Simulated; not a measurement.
According to plane-wave PAW PBE, C in the diamond structure (Fd-3m) relaxes to a = 3.572 Å. C has 4 nearest neighbours from 1.55 Å (tetrahedral).

It is gapped at this level: 4.13 eV (indirect). The valence maximum lies at Γ and the conduction minimum on the Γ–X line, 73 % of the way from Γ (6 equivalent valleys). The electron mass is 0.29, 0.29, 1.6 mₑ (principal values).

An equation-of-state fit gives a bulk modulus of 432 GPa.

Measured, for comparison: gap (eV) 5.48 [0 K or low temperature; as given in arXiv:1206.3780] against 4.13; a (Å) 3.553 [static lattice; 0 K; as given in Daniel Mejia-Rodriguez, S. B. Trickey, Physical review. B. (2018), arXiv:1807.09216] against 3.572; B₀ (GPa) 455 [static lattice; 0 K; as given in Daniel Mejia-Rodriguez, S. B. Trickey, Physical review. B. (2018), arXiv:1807.09216] against 432. The calculation is for a static lattice.

The PBE relaxation kept the symmetry of its start.

Potentials: the later of the program's two PAW sets.
